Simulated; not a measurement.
**AlC₂ (doublet): PBE0, B3LYP over a scan of the distance C1–Al2, cc-pVDZ**

Aim: run AlC₂ (doublet) with these functionals over a scan of the distance C1–Al2, and hold them against the top wave-function level at the same points.

Program: an electronic-structure code, Gaussian basis. Level of theory: cc-pVDZ, all electrons in the functionals. These are calculated values, not measurements.

Plan: PBE0, B3LYP, at 1.554 Å; 1.701 Å; 1.920 Å; 2.064 Å; 2.327 Å; 2.634 Å; 2.996 Å; 3.565 Å; 4.171 Å; 5.224 Å; 6.449 Å.

47 further runs of the same task are left out: 18 for a known fault of the program, 1 for a mislabelled method, 20 that didn't finish, 8 set aside as unsound or not needed.

## 1. What is computed

The geometry derives from a PBE0/def2-TZVP stationary point (not a proven minimum). One bond is set to the value named and the two fragments are kept rigid.

3 atoms, charge 0, spin multiplicity 2.

Atoms are counted from 1 here; the program's logs count them from 0.

Bond lengths: C1–Al2 1.920 Å, Al2–C3 1.920 Å. Angles: C1–Al2–C3 180.0°.

Coordinates:

```
C     0.00000    0.00000    1.92005
Al    0.00000    0.00000    0.00000
C     0.00000    0.00000   -1.92005
```

No dispersion term is added. B3LYP takes the VWN-RPA correlation.

The geometry shown and the zero of energy belong to the point 1.920 Å. The yardstick, UCCSD(T), and other wave-function levels (R restricted, U unrestricted, valence and pair active spaces) come from earlier runs.

## 2. PBE0, 1.554 Å

in.yaml reads:

```yaml
crystal:
  periodic: [false, false, false]
  atoms:
    - {symbol: C, position_ang: [0.000000, 0.000000, -1.676017]}
    - {symbol: Al, position_ang: [0.000000, 0.000000, -0.122017]}
    - {symbol: C, position_ang: [0.000000, 0.000000, 1.798033]}
basis:
  gaussian: {orbitals: cc-pVDZ}
magnetization: {spin_polarized: true, initial_magnetization: 1}
hamiltonian: {xc: {name: PBE0}}
output: {forces: true, orbitals: {seedname: orbitals}}
```

Command:

```bash
$ dft run in.yaml --threads 1 --pin off --events-out ev --progress --plain --max-ram 2393MiB
```

The program printed, shortened:

```text
Functional definition: PBE0
  name "PBE0"
  cite "Adamo & Barone, J. Chem. Phys. 110, 6158 (1999) doi:10.1063/1.478522"
  cite "Perdew, Burke & Ernzerhof, Phys. Rev. Lett. 77, 3865 (1996) doi:10.1103/PhysRevLett.77.3865"
  parent pbe
[...]
448 factors; integrals over basis functions are off by at most 8.0e-4 eV
[...]
mean field -8652.55600361 eV, -317.9755682195 hartree, gradient 1.7e-5 eV, S^2 2.450874; 11 other end points of the search recorded, 0 dependent functions left out
[...]
reference -8652.55602802 eV, -317.9755691164 hartree; 13, 12 occupied and 33, 34 virtual orbitals, 448 factors
Total energy: -8652.55602802 eV, -317.9755691164 hartree
Atom 0 at     0.000000     0.000000    -1.676017 Å, force    -0.000000     0.000000   -12.973466 eV/Å
Atom 1 at     0.000000     0.000000    -0.122017 Å, force    -0.000000     0.000000    12.737821 eV/Å
Atom 2 at     0.000000     0.000000     1.798033 Å, force     0.000000    -0.000000     0.235645 eV/Å
Dipole moment:     0.000000    -0.000000    -0.477186 e Å
```

Wall time 6.5 s (1 thread of AMD EPYC 9R45, shared host).

From the report: ⟨S²⟩ of the determinant 2.451 (pure doublet: 0.75). The determinant is far from a pure spin state, so its energy mixes those of several spin states (harmless only where they are near-degenerate, as at dissociation).

## 3. PBE0, 1.701 Å

in.yaml reads:

```yaml
crystal:
  periodic: [false, false, false]
  atoms:
    - {symbol: C, position_ang: [0.000000, 0.000000, 1.774017]}
    - {symbol: Al, position_ang: [0.000000, 0.000000, 0.073017]}
    - {symbol: C, position_ang: [0.000000, 0.000000, -1.847033]}
basis:
  gaussian: {orbitals: cc-pVDZ}
magnetization: {spin_polarized: true, initial_magnetization: 1}
hamiltonian: {xc: {name: PBE0}}
output: {forces: true, orbitals: {seedname: orbitals}}
```

The command is unchanged.

The program printed:

```text
Functional definition: PBE0
  name "PBE0"
  cite "Adamo & Barone, J. Chem. Phys. 110, 6158 (1999) doi:10.1063/1.478522"
  cite "Perdew, Burke & Ernzerhof, Phys. Rev. Lett. 77, 3865 (1996) doi:10.1103/PhysRevLett.77.3865"
  parent pbe
  parameter a = 0.25
  parameter kappa = 0.804
  parameter beta = 0.06672455060314922
  exchange = (1 - a)*pbe_x(kappa = kappa, mu = beta*pi^2/3) + a*exact_x
  correlation = pbe_c(beta = beta)
448 factors; integrals over basis functions are off by at most 7.0e-4 eV
mean field evaluation 1: about -8625.7546 eV, gradient 6.3e1 eV
mean field evaluation 2: about -8420.3180 eV, gradient 1.4e2 eV
mean field evaluation 4: about -8632.0087 eV, gradient 4.9e1 eV
mean field evaluation 8: about -8639.9934 eV, gradient 4.4e1 eV
mean field evaluation 16: about -8653.8617 eV, gradient 3.7e-1 eV
mean field evaluation 32: about -8653.8622 eV, gradient 2.9e-1 eV
mean field evaluation 64: about -8653.8065 eV, gradient 1.7e-5 eV
mean field evaluation 96: about -8653.2395 eV, gradient 4.1e0 eV
mean field -8653.86563114 eV, -318.0236961436 hartree, gradient 3.3e-5 eV, S^2 2.568937; 8 other end points of the search recorded, 0 dependent functions left out
the calculation of the forces begins
reference -8653.86565551 eV, -318.0236970391 hartree; 13, 12 occupied and 33, 34 virtual orbitals, 448 factors
Total energy: -8653.86565551 eV, -318.0236970391 hartree
Atom 0 at     0.000000     0.000000     1.774017 Å, force     0.000000     0.000000     5.561881 eV/Å
Atom 1 at     0.000000     0.000000     0.073017 Å, force    -0.000000    -0.000000    -5.310583 eV/Å
Atom 2 at     0.000000     0.000000    -1.847033 Å, force     0.000000     0.000000    -0.251298 eV/Å
Dipole moment:    -0.000000    -0.000000     0.430891 e Å
```

Wall time 3.6 s (1 thread of AMD EPYC 9R45, shared host).

From the report: ⟨S²⟩ of the determinant 2.569 (pure doublet: 0.75). The determinant is far from a pure spin state, so its energy mixes those of several spin states (harmless only where they are near-degenerate, as at dissociation).

## 4. PBE0, 1.920 Å

in.yaml reads:

```yaml
crystal:
  periodic: [false, false, false]
  atoms:
    - {symbol: C, position_ang: [0.000000, 0.000000, 1.920050]}
    - {symbol: Al, position_ang: [0.000000, 0.000000, 0.000000]}
    - {symbol: C, position_ang: [0.000000, 0.000000, -1.920050]}
basis:
  gaussian: {orbitals: cc-pVDZ}
magnetization: {spin_polarized: true, initial_magnetization: 1}
hamiltonian: {xc: {name: PBE0}}
output: {orbitals: {seedname: orbitals}}
```

The command is unchanged.

The program printed, shortened:

```text
Functional definition: PBE0
  name "PBE0"
  cite "Adamo & Barone, J. Chem. Phys. 110, 6158 (1999) doi:10.1063/1.478522"
  cite "Perdew, Burke & Ernzerhof, Phys. Rev. Lett. 77, 3865 (1996) doi:10.1103/PhysRevLett.77.3865"
  parent pbe
[...]
448 factors; integrals over basis functions are off by at most 5.6e-4 eV
[...]
mean field -8654.40889567 eV, -318.0436607467 hartree, gradient 3.8e-5 eV, S^2 2.661809; 15 other end points of the search recorded, 0 dependent functions left out
reference -8654.40892000 eV, -318.0436616408 hartree; 13, 12 occupied and 33, 34 virtual orbitals, 448 factors
Total energy: -8654.40892000 eV, -318.0436616408 hartree
```

It took 9 s on 1 thread of AMD EPYC 9R45, shared host.

From the report: ⟨S²⟩ of the determinant 2.662 (pure doublet: 0.75). The determinant is far from a pure spin state, so its energy mixes those of several spin states (harmless only where they are near-degenerate, as at dissociation).

## 5. PBE0, 2.064 Å

in.yaml reads:

```yaml
crystal:
  periodic: [false, false, false]
  atoms:
    - {symbol: C, position_ang: [0.000000, 0.000000, 2.016017]}
    - {symbol: Al, position_ang: [0.000000, 0.000000, -0.047983]}
    - {symbol: C, position_ang: [0.000000, 0.000000, -1.968033]}
basis:
  gaussian: {orbitals: cc-pVDZ}
magnetization: {spin_polarized: true, initial_magnetization: 1}
hamiltonian: {xc: {name: PBE0}}
output: {forces: true, orbitals: {seedname: orbitals}}
```

Launched as before.

The program printed:

```text
Functional definition: PBE0
  name "PBE0"
  cite "Adamo & Barone, J. Chem. Phys. 110, 6158 (1999) doi:10.1063/1.478522"
  cite "Perdew, Burke & Ernzerhof, Phys. Rev. Lett. 77, 3865 (1996) doi:10.1103/PhysRevLett.77.3865"
  parent pbe
  parameter a = 0.25
  parameter kappa = 0.804
  parameter beta = 0.06672455060314922
  exchange = (1 - a)*pbe_x(kappa = kappa, mu = beta*pi^2/3) + a*exact_x
  correlation = pbe_c(beta = beta)
448 factors; integrals over basis functions are off by at most 5.7e-4 eV
mean field evaluation 1: about -8642.2006 eV, gradient 3.8e1 eV
mean field evaluation 2: about -8516.5020 eV, gradient 1.1e2 eV
mean field evaluation 4: about -8650.4786 eV, gradient 1.5e1 eV
mean field evaluation 8: about -8653.1487 eV, gradient 2.8e0 eV
mean field evaluation 16: about -8653.3476 eV, gradient 2.5e-2 eV
mean field evaluation 32: about -8654.3172 eV, gradient 3.8e-1 eV
mean field evaluation 64: about -8654.2173 eV, gradient 1.1e0 eV
mean field evaluation 96: about -8654.2771 eV, gradient 8.4e-1 eV
mean field evaluation 128: about -8653.4558 eV, gradient 7.7e-1 eV
mean field evaluation 160: about -8653.8008 eV, gradient 3.7e0 eV
mean field -8654.32547817 eV, -318.0405952103 hartree, gradient 1.7e-5 eV, S^2 2.678890; 14 other end points of the search recorded, 0 dependent functions left out
the calculation of the forces begins
reference -8654.32550216 eV, -318.0405960918 hartree; 13, 12 occupied and 33, 34 virtual orbitals, 448 factors
Total energy: -8654.32550216 eV, -318.0405960918 hartree
Atom 0 at     0.000000     0.000000     2.016017 Å, force    -0.000000    -0.000000    -1.280378 eV/Å
Atom 1 at     0.000000     0.000000    -0.047983 Å, force     0.000000     0.000000     1.545291 eV/Å
Atom 2 at     0.000000     0.000000    -1.968033 Å, force    -0.000000    -0.000000    -0.264913 eV/Å
Dipole moment:     0.000000    -0.000000    -0.307329 e Å
```

Run time: 7 s. Hardware: 1 thread of AMD EPYC 9R45, shared host.

From the report: ⟨S²⟩ of the determinant 2.679 (pure doublet: 0.75). The determinant is far from a pure spin state, so its energy mixes those of several spin states (harmless only where they are near-degenerate, as at dissociation).

From 1.920 Å: +1.9 kcal/mol.

## 6. PBE0, 2.327 Å

in.yaml reads:

```yaml
crystal:
  periodic: [false, false, false]
  atoms:
    - {symbol: C, position_ang: [0.000000, 0.000000, 2.191350]}
    - {symbol: Al, position_ang: [0.000000, 0.000000, -0.135650]}
    - {symbol: C, position_ang: [0.000000, 0.000000, -2.055700]}
basis:
  gaussian: {orbitals: cc-pVDZ}
magnetization: {spin_polarized: true, initial_magnetization: 1}
hamiltonian: {xc: {name: PBE0}}
output: {forces: true, orbitals: {seedname: orbitals}}
```

The command is unchanged.

The program printed:

```text
Functional definition: PBE0
  name "PBE0"
  cite "Adamo & Barone, J. Chem. Phys. 110, 6158 (1999) doi:10.1063/1.478522"
  cite "Perdew, Burke & Ernzerhof, Phys. Rev. Lett. 77, 3865 (1996) doi:10.1103/PhysRevLett.77.3865"
  parent pbe
  parameter a = 0.25
  parameter kappa = 0.804
  parameter beta = 0.06672455060314922
  exchange = (1 - a)*pbe_x(kappa = kappa, mu = beta*pi^2/3) + a*exact_x
  correlation = pbe_c(beta = beta)
448 factors; integrals over basis functions are off by at most 5.9e-4 eV
mean field evaluation 1: about -8633.7180 eV, gradient 4.5e1 eV
mean field evaluation 2: about -8420.1665 eV, gradient 1.3e2 eV
mean field evaluation 4: about -8648.2353 eV, gradient 2.1e1 eV
mean field evaluation 8: about -8648.2352 eV, gradient 2.1e1 eV
mean field evaluation 16: about -8653.1410 eV, gradient 3.5e-2 eV
mean field evaluation 32: about -8650.8088 eV, gradient 1.8e1 eV
mean field evaluation 64: about -8653.7999 eV, gradient 2.0e-2 eV
mean field evaluation 96: about -8653.8000 eV, gradient 1.0e-5 eV
mean field -8653.84277010 eV, -318.0228560158 hartree, gradient 1.8e-5 eV, S^2 2.708477; 9 other end points of the search recorded, 0 dependent functions left out
the calculation of the forces begins
reference -8653.84279324 eV, -318.0228568662 hartree; 13, 12 occupied and 33, 34 virtual orbitals, 448 factors
Total energy: -8653.84279324 eV, -318.0228568662 hartree
Atom 0 at     0.000000     0.000000     2.191350 Å, force    -0.000000    -0.000000    -2.066733 eV/Å
Atom 1 at     0.000000     0.000000    -0.135650 Å, force     0.000000     0.000000     2.488683 eV/Å
Atom 2 at     0.000000     0.000000    -2.055700 Å, force    -0.000000    -0.000000    -0.421950 eV/Å
Dipole moment:    -0.000000    -0.000000    -0.312842 e Å
```

It took 3.8 s on 1 thread of AMD EPYC 9R45, shared host.

From the report: ⟨S²⟩ of the determinant 2.708 (pure doublet: 0.75). The determinant is far from a pure spin state, so its energy mixes those of several spin states (harmless only where they are near-degenerate, as at dissociation).

From 1.920 Å: +13.1 kcal/mol.

## 7. PBE0, 2.634 Å

in.yaml reads:

```yaml
crystal:
  periodic: [false, false, false]
  atoms:
    - {symbol: C, position_ang: [0.000000, 0.000000, 2.396017]}
    - {symbol: Al, position_ang: [0.000000, 0.000000, -0.237983]}
    - {symbol: C, position_ang: [0.000000, 0.000000, -2.158033]}
basis:
  gaussian: {orbitals: cc-pVDZ}
magnetization: {spin_polarized: true, initial_magnetization: 1}
hamiltonian: {xc: {name: PBE0}}
output: {orbitals: {seedname: orbitals}}
```

The command is unchanged.

The program printed, shortened:

```text
Functional definition: PBE0
  name "PBE0"
  cite "Adamo & Barone, J. Chem. Phys. 110, 6158 (1999) doi:10.1063/1.478522"
  cite "Perdew, Burke & Ernzerhof, Phys. Rev. Lett. 77, 3865 (1996) doi:10.1103/PhysRevLett.77.3865"
  parent pbe
[...]
448 factors; integrals over basis functions are off by at most 6.1e-4 eV
[...]
mean field -8653.26886533 eV, -318.0017654045 hartree, gradient 6.5e-6 eV, S^2 2.733786; 7 other end points of the search recorded, 0 dependent functions left out
reference -8653.26888899 eV, -318.0017662742 hartree; 13, 12 occupied and 33, 34 virtual orbitals, 448 factors
Total energy: -8653.26888899 eV, -318.0017662742 hartree
```

Wall time 3.6 s (1 thread of AMD EPYC 9R45, shared host).

From the report: ⟨S²⟩ of the determinant 2.734 (pure doublet: 0.75). The determinant is far from a pure spin state, so its energy mixes those of several spin states (harmless only where they are near-degenerate, as at dissociation).

From 1.920 Å: +26.3 kcal/mol.

## 8. PBE0, 2.996 Å

in.yaml reads:

```yaml
crystal:
  periodic: [false, false, false]
  atoms:
    - {symbol: C, position_ang: [0.000000, 0.000000, 2.637350]}
    - {symbol: Al, position_ang: [0.000000, 0.000000, -0.358650]}
    - {symbol: C, position_ang: [0.000000, 0.000000, -2.278700]}
basis:
  gaussian: {orbitals: cc-pVDZ}
magnetization: {spin_polarized: true, initial_magnetization: 1}
hamiltonian: {xc: {name: PBE0}}
output: {orbitals: {seedname: orbitals}}
```

Launched as before.

The program printed, shortened:

```text
Functional definition: PBE0
  name "PBE0"
  cite "Adamo & Barone, J. Chem. Phys. 110, 6158 (1999) doi:10.1063/1.478522"
  cite "Perdew, Burke & Ernzerhof, Phys. Rev. Lett. 77, 3865 (1996) doi:10.1103/PhysRevLett.77.3865"
  parent pbe
[...]
448 factors; integrals over basis functions are off by at most 6.1e-4 eV
[...]
mean field -8652.83637796 eV, -317.9858717868 hartree, gradient 4.4e-6 eV, S^2 2.749719; 3 other end points of the search recorded, 0 dependent functions left out
reference -8652.83640210 eV, -317.9858726740 hartree; 13, 12 occupied and 33, 34 virtual orbitals, 448 factors
Total energy: -8652.83640210 eV, -317.9858726740 hartree
```

It took 2.4 s on 1 thread of AMD EPYC 9R45, shared host.

From the report: ⟨S²⟩ of the determinant 2.750 (pure doublet: 0.75). The determinant is far from a pure spin state, so its energy mixes those of several spin states (harmless only where they are near-degenerate, as at dissociation).

From 1.920 Å: +36.3 kcal/mol.

[end of part 1 of 3]
